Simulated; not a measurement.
**Hf: computed property card**

Hf:
```
CELL_PARAMETERS angstrom
      3.16047     0.00000     0.00000
     -1.58023     2.73704     0.00000
      0.00000     0.00000     4.99560
ATOMIC_POSITIONS crystal
  Hf 0.33333 0.66667 0.75000
  Hf 0.66667 0.33333 0.25000
```

Space group P6_3/mmc (No. 194), hcp (Mg type); conventional cell a = 3.160 Å, b = 3.160 Å, c = 4.996 Å, α = 90.00°, β = 90.00°, γ = 120.00°.

Method: plane-wave PAW PBEsol. The cell and atoms are relaxed at this level. Other levels are named where they apply.

**Cell and energy**

```
Property               Value
---------------  -----------
Volume per atom     21.61 Å³
Density          13.72 g/cm³
```

**Electronic structure**

```
Quantity                                                                    Result
------------------------------------  --------------------------------------------
Electronic character                                             metallic (no gap)
Density of states at the Fermi level  0.69 states/eV per atom (mean over ±0.08 eV)
```

Measured values beside these (the calculation is for a static lattice, so differences also hold thermal and zero-point effects unless the basis says static lattice):

| quantity | measured | PBEsol | basis and source |
|---|---|---|---|
| V (Å³/atom) | 22.30 | 21.61 | static lattice; 0 K; as given in K. Lejaeghere, V. Van Speybroeck, G. Van Oost et al., Critical reviews in solid state and materials sciences (2013), arXiv:1204.2733 |

The PBEsol relaxation kept the symmetry of its start. The run is not spin-polarised. Axis ratios of metals converge slowly with the k-mesh, so a and c are less sure than the volume. Scalar-relativistic: spin–orbit coupling is off unless named, which matters more the heavier the elements.

Potentials: the earlier of the program's two PAW sets. The files were generated under PBE; for other functionals the program regenerates the frozen cores, and for LDA and PBEsol the local potential too.
